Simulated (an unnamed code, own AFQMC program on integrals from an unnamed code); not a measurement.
# CHSi (doublet): quantum Monte Carlo beside coupled cluster, cc-pVTZ

Aim: compute CHSi (doublet) with auxiliary-field quantum Monte Carlo on the same integrals as coupled cluster, and set the energies side by side.


To be run: PBE (unrestricted); CCSD(T) on UHF; r2SCAN (unrestricted); CCSDT(Q) on UHF; PBE0 (unrestricted); B3LYP (unrestricted); CCSD(T) on UHF; wB97M-V (unrestricted); CCSD(T) on UHF; B2PLYP (unrestricted); Phaseless AFQMC, CISD trial on UHF; CCSD(T) on ROHF; CCSDT(Q) on ROHF; Phaseless AFQMC, CISD trial on ROHF.

## 1. What is computed

The geometry is a PBE0/def2-TZVP stationary point (not a proven minimum) of the parent state, kept for this charge and spin.

3 atoms, charge 0, spin multiplicity 2.

Atoms are counted from 1 here; the program's logs count them from 0.

Bond lengths: Si1–C2 1.840 Å, Si1–H3 1.533 Å. Angles: C2–Si1–H3 97.9°.

## 2. PBE (unrestricted)

in.yaml reads:

```yaml
crystal:
  periodic: [false, false, false]
  atoms:
    - {symbol: Si, position_ang: [0.000000, -0.083231, 0.527232]}
    - {symbol: C, position_ang: [0.000000, 0.076222, -1.305753]}
    - {symbol: H, position_ang: [0.000000, 1.410897, 0.868536]}
basis:
  gaussian: {orbitals: cc-pVTZ}
magnetization: {spin_polarized: true, initial_magnetization: 1}
hamiltonian: {xc: {name: PBE}}
output: {orbitals: {seedname: orbitals}}
```

Launch:

```
dft run in.yaml --threads 1 --pin off --events-out ev --progress --plain --max-ram 5632MiB --backend cpu
```

The program printed:

```text
Functional definition: PBE
  name "PBE"
  cite "Perdew, Burke & Ernzerhof, Phys. Rev. Lett. 77, 3865 (1996) doi:10.1103/PhysRevLett.77.3865"
  parent pbe
  parameter kappa = 0.804
  parameter beta = 0.06672455060314922
  exchange = pbe_x(kappa = kappa, mu = beta*pi^2/3)
  correlation = pbe_c(beta = beta)
499 factors; their error is unknown
mean field evaluation 1: about -8908.7602 eV, gradient 4.0e1 eV
mean field evaluation 2: about -8823.8342 eV, gradient 8.6e1 eV
mean field evaluation 4: about -8918.4702 eV, gradient 1.0e1 eV
mean field evaluation 8: about -8919.3567 eV, gradient 7.3e-2 eV
mean field evaluation 16: about -8919.3314 eV, gradient 8.2e-4 eV
mean field evaluation 32: about -8919.3327 eV, gradient 2.9e-1 eV
mean field evaluation 64: about -8918.6319 eV, gradient 2.9e0 eV
mean field evaluation 96: about -8919.2359 eV, gradient 1.5e-6 eV
mean field evaluation 128: about -8915.0335 eV, gradient 8.6e0 eV
mean field evaluation 160: about -8919.3291 eV, gradient 1.5e-1 eV
mean field -8919.33384213 eV, -327.7794729567 hartree, gradient 6.5e-6 eV, S^2 0.855295; 18 other end points of the search recorded, 0 dependent functions left out
reference -8919.33387004 eV, -327.7794739822 hartree; 11, 10 occupied and 67, 68 virtual orbitals, 499 factors
Total energy: -8919.33387004 eV, -327.7794739822 hartree
```

Run time: 9 s. Hardware: 1 thread of AMD EPYC 7R13 (Zen 3), shared host; peak memory 1.7 GiB.

From the report: ⟨S²⟩ of the determinant 0.855 (pure doublet: 0.75).

## 3. CCSD(T) on UHF

Edit in.yaml of step 2 so:

```diff
@@ -9,3 +9,2 @@
 magnetization: {spin_polarized: true, initial_magnetization: 1}
-hamiltonian: {xc: {name: PBE}}
-output: {orbitals: {seedname: orbitals}}
+correlation: {method: ccsd_t, electrons: outside_noble_gas, hamiltonian_folder: ham}
```

Launch:

```
dft run in.yaml --threads 1 --pin off --events-out ev --progress --plain --max-ram 16896MiB --backend cuda --devices 0, --max-vram 18GiB
```

The program printed, shortened:

```text
Functional definition: HF
  name "HF"
  cite "Fock, Z. Phys. 61, 126 (1930) doi:10.1007/BF01340294"
  parent pbe
[...]
463 factors; integrals over basis functions are off by at most 1.2e-3 eV
[...]
mean field -8903.67145234 eV, -327.2038907484 hartree, gradient 3.0e-6 eV, S^2 2.321305; 23 other end points of the search recorded, 0 dependent functions left out
determinant -8903.67145234 eV, -327.2038907484 hartree, with singles and doubles -8909.43379158 eV, -327.4156528094 hartree
determinant -8903.65801130 eV, -327.2033967992 hartree, with singles and doubles -8909.73192389 eV, -327.4266089699 hartree
determinant -8903.52950396 eV, -327.1986742413 hartree, with singles and doubles -8909.76516450 eV, -327.4278305396 hartree
determinant -8903.42405441 eV, -327.1947990420 hartree, with singles and doubles -8909.70475372 eV, -327.4256104846 hartree
[...]
determinant -8902.94856254 eV, -327.1773250379 hartree, with singles and doubles -8908.94251161 eV, -327.3975986036 hartree
determinant -8902.63359526 eV, -327.1657502039 hartree, with singles and doubles -8908.78074731 eV, -327.3916538753 hartree
determinant -8901.91072316 eV, -327.1391851443 hartree, with singles and doubles -8908.20468121 eV, -327.3704838364 hartree
determinant -8903.17414955 eV, -327.1856152079 hartree, with no singles and doubles
6 core orbitals not correlated: weight in the atoms' cores, before any rotation towards them, 1.000 or more for the frozen orbitals, at most 0.000 for the correlated occupied ones
reference -8902.92071602 eV, -327.1763016974 hartree; 5, 4 occupied and 67, 68 virtual orbitals, 463 factors
second order -5.16360651 eV of doubles, -0.00000000 eV of singles
cycle   1  -6.82041197 eV  change    1.5e-6 eV  update   8.3e-6
perturbative correction -0.55137275 eV, -0.0202625746 hartree
Total energy: -8910.29250073 eV, -327.4472097887 hartree
```

Run time: 14 s. Hardware: 1 × NVIDIA H100 80GB HBM3 with 1 thread of AMD EPYC 7R13 (Zen 3), shared host; peak host memory 1.7 GiB.

From the report: ⟨S²⟩ of the determinant 1.545 (pure doublet: 0.75); correlation -7.3718 eV; T1 0.116; largest double amplitude 0.15. The determinant is far from a pure spin state, so its energy mixes those of several spin states (harmless only where they are near-degenerate, as at dissociation).

This run also writes the integrals to the folder ham.

## 4. r2SCAN (unrestricted)

Edit in.yaml of step 3 so:

```diff
@@ -9,2 +9,2 @@
 magnetization: {spin_polarized: true, initial_magnetization: 1}
-correlation: {method: ccsd_t, electrons: outside_noble_gas, hamiltonian_folder: ham}
+hamiltonian: {xc: {name: r2SCAN}}
```

Launch:

```
dft run in.yaml --threads 1 --pin off --events-out ev --progress --plain --max-ram 5632MiB --backend cpu
```

The program printed, shortened:

```text
Functional definition: r2SCAN
  name "r2SCAN"
  cite "Furness, Kaplan, Ning, Perdew & Sun, J. Phys. Chem. Lett. 11, 8208 (2020) doi:10.1021/acs.jpclett.0c02405"
  cite "Furness, Kaplan, Ning, Perdew & Sun, J. Phys. Chem. Lett. 11, 9248 (2020) doi:10.1021/acs.jpclett.0c03077"
  parent r2scan
[...]
499 factors; their error is unknown
[...]
mean field -8923.33401685 eV, -327.9264766660 hartree, gradient 5.4e-6 eV, S^2 1.276870; 17 other end points of the search recorded, 0 dependent functions left out
reference -8923.33402640 eV, -327.9264770172 hartree; 11, 10 occupied and 67, 68 virtual orbitals, 499 factors
Total energy: -8923.33402640 eV, -327.9264770172 hartree
```

Run time: 22 s. Hardware: 1 thread of AMD EPYC 7R13 (Zen 3), shared host; peak memory 1.7 GiB.

From the report: ⟨S²⟩ of the determinant 1.277 (pure doublet: 0.75). The determinant is far from a pure spin state, so its energy mixes those of several spin states (harmless only where they are near-degenerate, as at dissociation).

## 5. CCSDT(Q) on UHF

Edit in.yaml of step 4 so:

```diff
@@ -9,2 +9,2 @@
 magnetization: {spin_polarized: true, initial_magnetization: 1}
-hamiltonian: {xc: {name: r2SCAN}}
+correlation: {method: ccsdt_q, electrons: outside_noble_gas}
```

Launch:

```
dft run in.yaml --threads 1 --pin off --events-out ev --progress --plain --max-ram 16896MiB --backend cuda --devices 0, --max-vram 18GiB
```

The program printed, shortened:

```text
Functional definition: HF
  name "HF"
  cite "Fock, Z. Phys. 61, 126 (1930) doi:10.1007/BF01340294"
  parent pbe
[...]
967 factors; integrals over basis functions are off by at most 2.1e-7 eV
[...]
mean field -8903.67146442 eV, -327.2038911920 hartree, gradient 2.7e-6 eV, S^2 2.321306; 23 other end points of the search recorded, 0 dependent functions left out
determinant -8903.67146442 eV, -327.2038911920 hartree, with singles and doubles -8909.43380814 eV, -327.4156534179 hartree
determinant -8903.65802249 eV, -327.2033972102 hartree, with singles and doubles -8909.73194587 eV, -327.4266097775 hartree
determinant -8903.52951410 eV, -327.1986746143 hartree, with singles and doubles -8909.76518864 eV, -327.4278314269 hartree
determinant -8903.42406450 eV, -327.1947994127 hartree, with singles and doubles -8909.70477735 eV, -327.4256113528 hartree
[...]
determinant -8902.94857466 eV, -327.1773254834 hartree, with singles and doubles -8908.94252235 eV, -327.3975989982 hartree
determinant -8902.63360781 eV, -327.1657506650 hartree, with singles and doubles -8908.78075846 eV, -327.3916542850 hartree
determinant -8901.91073194 eV, -327.1391854671 hartree, with singles and doubles -8908.20469106 eV, -327.3704841983 hartree
determinant -8903.17415774 eV, -327.1856155088 hartree, with no singles and doubles
6 core orbitals not correlated: weight in the atoms' cores, before any rotation towards them, 1.000 or more for the frozen orbitals, at most 0.000 for the correlated occupied ones
reference -8902.92072718 eV, -327.1763021075 hartree; 5, 4 occupied and 67, 68 virtual orbitals, 967 factors
second order -5.16362336 eV of doubles, -0.00000000 eV of singles
cycle   1  -5.78195136 eV  change   -6.2e-1 eV  update   1.4e-1
[...]
cycle  35  -7.46448941 eV  change    6.3e-7 eV  update   7.5e-7
perturbative correction -0.10001226 eV, -0.0036753828 hartree
Total energy: -8910.48522885 eV, -327.4542924166 hartree
```

Wall time 23 s (1 × NVIDIA H100 80GB HBM3 with 1 thread of AMD EPYC 7R13 (Zen 3), shared host); peak host memory 1.7 GiB.

From the report: ⟨S²⟩ of the determinant 1.545 (pure doublet: 0.75); correlation -7.5645 eV; T1 0.136; largest double amplitude 0.20. The determinant is far from a pure spin state, so its energy mixes those of several spin states (harmless only where they are near-degenerate, as at dissociation).

## 6. PBE0 (unrestricted)

Edit in.yaml of step 5 so:

```diff
@@ -9,2 +9,3 @@
 magnetization: {spin_polarized: true, initial_magnetization: 1}
-correlation: {method: ccsdt_q, electrons: outside_noble_gas}
+hamiltonian: {xc: {name: PBE0}}
+output: {orbitals: {seedname: orbitals}}
```

Launch:

```
dft run in.yaml --threads 1 --pin off --events-out ev --progress --plain --max-ram 5632MiB --backend cpu
```

The program printed, shortened:

```text
Functional definition: PBE0
  name "PBE0"
  cite "Adamo & Barone, J. Chem. Phys. 110, 6158 (1999) doi:10.1063/1.478522"
  cite "Perdew, Burke & Ernzerhof, Phys. Rev. Lett. 77, 3865 (1996) doi:10.1103/PhysRevLett.77.3865"
  parent pbe
[...]
517 factors; their error is unknown
[...]
mean field -8919.91644938 eV, -327.8008833782 hartree, gradient 3.7e-6 eV, S^2 1.237440; 10 other end points of the search recorded, 0 dependent functions left out
reference -8919.91647046 eV, -327.8008841528 hartree; 11, 10 occupied and 67, 68 virtual orbitals, 517 factors
Total energy: -8919.91647046 eV, -327.8008841528 hartree
```

Run time: 7.5 s. Hardware: 1 thread of AMD EPYC 7R13 (Zen 3), shared host; peak memory 1.7 GiB.

From the report: ⟨S²⟩ of the determinant 1.237 (pure doublet: 0.75).

## 7. B3LYP (unrestricted)

Edit in.yaml of step 6 so:

```diff
@@ -9,3 +9,2 @@
 magnetization: {spin_polarized: true, initial_magnetization: 1}
-hamiltonian: {xc: {name: PBE0}}
-output: {orbitals: {seedname: orbitals}}
+hamiltonian: {xc: {name: B3LYP}}
```

The command is unchanged.

The program printed, shortened:

```text
Functional definition: B3LYP
  name "B3LYP"
  cite "Stephens, Devlin, Chabalowski & Frisch, J. Phys. Chem. 98, 11623 (1994) doi:10.1021/j100096a001"
  cite "Becke, Phys. Rev. A 38, 3098 (1988) doi:10.1103/PhysRevA.38.3098"
  cite "Lee, Yang & Parr, Phys. Rev. B 37, 785 (1988) doi:10.1103/PhysRevB.37.785"
  cite "Vosko, Wilk & Nusair, Can. J. Phys. 58, 1200 (1980) doi:10.1139/p80-159"
[...]
508 factors; their error is unknown
[...]
mean field -8925.31427797 eV, -327.9992499201 hartree, gradient 8.1e-6 eV, S^2 1.084161; 9 other end points of the search recorded, 0 dependent functions left out
reference -8925.31446108 eV, -327.9992566492 hartree; 11, 10 occupied and 67, 68 virtual orbitals, 508 factors
Total energy: -8925.31446108 eV, -327.9992566492 hartree
```

It took 6 s on 1 thread of AMD EPYC 7R13 (Zen 3), shared host; peak memory 1.7 GiB.

From the report: ⟨S²⟩ of the determinant 1.084 (pure doublet: 0.75).

## 8. CCSD(T) on UHF

Edit in.yaml of step 7 so:

```diff
@@ -7,4 +7,4 @@
 basis:
-  gaussian: {orbitals: cc-pVTZ}
+  gaussian: {orbitals: def2-TZVPP}
 magnetization: {spin_polarized: true, initial_magnetization: 1}
-hamiltonian: {xc: {name: B3LYP}}
+correlation: {method: ccsd_t, electrons: outside_noble_gas}
```

Launch:

```
dft run in.yaml --threads 1 --pin off --events-out ev --progress --plain --max-ram 16896MiB --backend cuda --devices 0, --max-vram 18GiB
```

The program printed, shortened:

```text
Functional definition: HF
  name "HF"
  cite "Fock, Z. Phys. 61, 126 (1930) doi:10.1007/BF01340294"
  parent pbe
[...]
520 factors; integrals over basis functions are off by at most 1.3e-3 eV
[...]
mean field -8903.60207937 eV, -327.2013413385 hartree, gradient 1.9e-6 eV, S^2 2.325049; 21 other end points of the search recorded, 0 dependent functions left out
determinant -8903.60207937 eV, -327.2013413385 hartree, with singles and doubles -8909.35069480 eV, -327.4125990591 hartree
determinant -8903.58559105 eV, -327.2007354040 hartree, with singles and doubles -8909.64647032 eV, -327.4234686089 hartree
determinant -8903.45901541 eV, -327.1960838350 hartree, with singles and doubles -8909.68406117 eV, -327.4248500473 hartree
determinant -8903.35255327 eV, -327.1921714236 hartree, with singles and doubles -8909.62062806 eV, -327.4225189235 hartree
[...]
determinant -8903.10292941 eV, -327.1829979161 hartree, with singles and doubles -8909.62937335 eV, -327.4228403069 hartree
determinant -8902.88031638 eV, -327.1748170380 hartree, with singles and doubles -8908.87064453 eV, -327.3949575372 hartree
determinant -8901.84745902 eV, -327.1368602302 hartree, with singles and doubles -8908.13595460 eV, -327.3679581802 hartree
determinant -8903.10292941 eV, -327.1829979161 hartree, with no singles and doubles
6 core orbitals not correlated: weight in the atoms' cores, before any rotation towards them, 1.000 or more for the frozen orbitals, at most 0.000 for the correlated occupied ones
reference -8902.84243751 eV, -327.1734250153 hartree; 5, 4 occupied and 76, 77 virtual orbitals, 520 factors
second order -5.15167067 eV of doubles, -0.00000000 eV of singles
cycle   1  -6.81385518 eV  change    4.5e-7 eV  update   8.3e-6
perturbative correction -0.55167056 eV, -0.0202735190 hartree
Total energy: -8910.20796325 eV, -327.4441030934 hartree
```

It took 14 s on 1 × NVIDIA H100 80GB HBM3 with 1 thread of AMD EPYC 7R13 (Zen 3), shared host; peak host memory 1.7 GiB.

From the report: ⟨S²⟩ of the determinant 1.547 (pure doublet: 0.75); correlation -7.3655 eV; T1 0.116; largest double amplitude 0.14. The determinant is far from a pure spin state, so its energy mixes those of several spin states (harmless only where they are near-degenerate, as at dissociation).

## 9. wB97M-V (unrestricted)

Edit in.yaml of step 8 so:

```diff
@@ -7,4 +7,5 @@
 basis:
-  gaussian: {orbitals: def2-TZVPP}
+  gaussian: {orbitals: cc-pVTZ}
 magnetization: {spin_polarized: true, initial_magnetization: 1}
-correlation: {method: ccsd_t, electrons: outside_noble_gas}
+hamiltonian: {xc: {name: wB97M-V}}
+output: {orbitals: {seedname: orbitals}}
```

Launch:

```
dft run in.yaml --threads 1 --pin off --events-out ev --progress --plain --max-ram 5632MiB --backend cpu
```

The program printed, shortened:

```text
Functional definition: wB97M-V
  name "wB97M-V"
  cite "Mardirossian & Head-Gordon, J. Chem. Phys. 144, 214110 (2016) doi:10.1063/1.4952647"
  cite "Becke, J. Chem. Phys. 107, 8554 (1997) doi:10.1063/1.475007"
  cite "Vydrov & Van Voorhis, J. Chem. Phys. 133, 244103 (2010) doi:10.1063/1.3521275"
  # Of w^i u^j: cxij and so on, Table III.
[...]
  gx(w, u) = 1 - cx + cx01*u + cx10*w
  gss(w, u) = css00 + css04*u^4 + css10*w + css20*w^2 + css43*w^4*u^3
  gos(w, u) = cos00 + cos10*w + (cos20 + cos21*u)*w^2 + (cos60 + cos61*u)*w^6
[...]
      + integral(e_c_pw_mod_opposite_spin*gos(b97_w_opposite, b97_u_opposite)) + vv10(b, c)
508 factors; their error is unknown
112 factors; integrals over basis functions are off by at most 2.2e-5 eV
[...]
mean field -8923.63710833 eV, -327.9376150726 hartree, gradient 5.9e-6 eV, S^2 0.816464; 5 other end points of the search recorded, 0 dependent functions left out
reference -8923.63714038 eV, -327.9376162506 hartree; 11, 10 occupied and 67, 68 virtual orbitals, 508 factors
Total energy: -8923.63714038 eV, -327.9376162506 hartree
```

It took 16 s on 1 thread of AMD EPYC 7R13 (Zen 3), shared host; peak memory 1.7 GiB.

From the report: ⟨S²⟩ of the determinant 0.816 (pure doublet: 0.75).

## 10. CCSD(T) on UHF

Edit in.yaml of step 9 so:

```diff
@@ -7,5 +7,4 @@
 basis:
-  gaussian: {orbitals: cc-pVTZ}
+  gaussian: {orbitals: "def2-QZVPP.json"}
 magnetization: {spin_polarized: true, initial_magnetization: 1}
-hamiltonian: {xc: {name: wB97M-V}}
-output: {orbitals: {seedname: orbitals}}
+correlation: {method: ccsd_t, electrons: outside_noble_gas}
```

Launch:

```
dft run in.yaml --threads 1 --pin off --events-out ev --progress --plain --max-ram 16896MiB --backend cuda --devices 0, --max-vram 18GiB
```

The program printed, shortened:

```text
Functional definition: HF
  name "HF"
  cite "Fock, Z. Phys. 61, 126 (1930) doi:10.1007/BF01340294"
  parent pbe
[...]
933 factors; integrals over basis functions are off by at most 9.8e-4 eV
[...]
mean field -8903.86915513 eV, -327.2111561919 hartree, gradient 1.7e-6 eV, S^2 2.326325; 20 other end points of the search recorded, 0 dependent functions left out
determinant -8903.86915513 eV, -327.2111561919 hartree, with singles and doubles -8909.94716426 eV, -327.4345189075 hartree
determinant -8903.86300393 eV, -327.2109301394 hartree, with singles and doubles -8910.30020579 eV, -327.4474929443 hartree
determinant -8903.73476219 eV, -327.2062173421 hartree, with singles and doubles -8910.34872763 eV, -327.4492760891 hartree
determinant -8903.63102716 eV, -327.2024051503 hartree, with singles and doubles -8910.28543587 eV, -327.4469501599 hartree
[...]
determinant -8903.35647697 eV, -327.1923156168 hartree, with singles and doubles -8910.24948319 eV, -327.4456289231 hartree
determinant -8903.13632743 eV, -327.1842252705 hartree, with singles and doubles -8910.17576396 eV, -327.4429197915 hartree
determinant -8903.11669285 eV, -327.1835037131 hartree, with singles and doubles -8910.21863397 eV, -327.4444952353 hartree
determinant -8903.10071258 eV, -327.1829164489 hartree, with singles and doubles -8910.14052827 eV, -327.4416249037 hartree
6 core orbitals not correlated: weight in the atoms' cores, before any rotation towards them, 1.000 or more for the frozen orbitals, at most 0.000 for the correlated occupied ones
reference -8903.11669285 eV, -327.1835037131 hartree; 5, 4 occupied and 146, 147 virtual orbitals, 933 factors
second order -5.52454246 eV of doubles, -0.00000000 eV of singles
cycle   1  -7.10194111 eV  change    5.1e-9 eV  update   8.8e-6
perturbative correction -0.58871138 eV, -0.0216347443 hartree
Total energy: -8910.80734535 eV, -327.4661299794 hartree
```

It took 22 s on 1 × NVIDIA H100 80GB HBM3 with 1 thread of AMD EPYC 7R13 (Zen 3), shared host; peak host memory 1.7 GiB.

From the report: ⟨S²⟩ of the determinant 1.551 (pure doublet: 0.75); correlation -7.6907 eV; T1 0.116; largest double amplitude 0.13. The determinant is far from a pure spin state, so its energy mixes those of several spin states (harmless only where they are near-degenerate, as at dissociation).

## 11. B2PLYP (unrestricted)

Edit in.yaml of step 10 so:

```diff
@@ -7,4 +7,5 @@
 basis:
-  gaussian: {orbitals: "def2-QZVPP.json"}
+  gaussian: {orbitals: cc-pVTZ}
 magnetization: {spin_polarized: true, initial_magnetization: 1}
-correlation: {method: ccsd_t, electrons: outside_noble_gas}
+hamiltonian: {xc: {name: B2PLYP}}
+correlation: {electrons: outside_noble_gas}
```

Launch:

```
dft run in.yaml --threads 1 --pin off --events-out ev --progress --plain --max-ram 5632MiB --backend cpu
```

The program printed, shortened:

```text
Functional definition: B2PLYP
  name "B2PLYP"
  cite "Grimme, J. Chem. Phys. 124, 034108 (2006) doi:10.1063/1.2148954"
  cite "Becke, Phys. Rev. A 38, 3098 (1988) doi:10.1103/PhysRevA.38.3098"
  cite "Lee, Yang & Parr, Phys. Rev. B 37, 785 (1988) doi:10.1103/PhysRevB.37.785"
[...]
463 factors; integrals over basis functions are off by at most 1.2e-3 eV
[...]
mean field -8918.51085994 eV, -327.7492289190 hartree, gradient 2.4e-6 eV, S^2 1.372484; 11 other end points of the search recorded, 0 dependent functions left out
6 core orbitals not correlated: weight in the atoms' cores, before any rotation towards them, 1.000 or more for the frozen orbitals, at most 0.000 for the correlated occupied ones
reference -8918.51097695 eV, -327.7492332192 hartree; 5, 4 occupied and 67, 68 virtual orbitals, 463 factors
second order -6.66646442 eV of doubles, -0.00000000 eV of singles
Total energy: -8920.31092235 eV, -327.8153799923 hartree
```

Run time: 13 s. Hardware: 1 thread of AMD EPYC 7R13 (Zen 3), shared host; peak memory 1.7 GiB.

From the report: ⟨S²⟩ of the determinant 1.372 (pure doublet: 0.75). The determinant is far from a pure spin state, so its energy mixes those of several spin states (harmless only where they are near-degenerate, as at dissociation).

(Continued in part 2 of 2.)
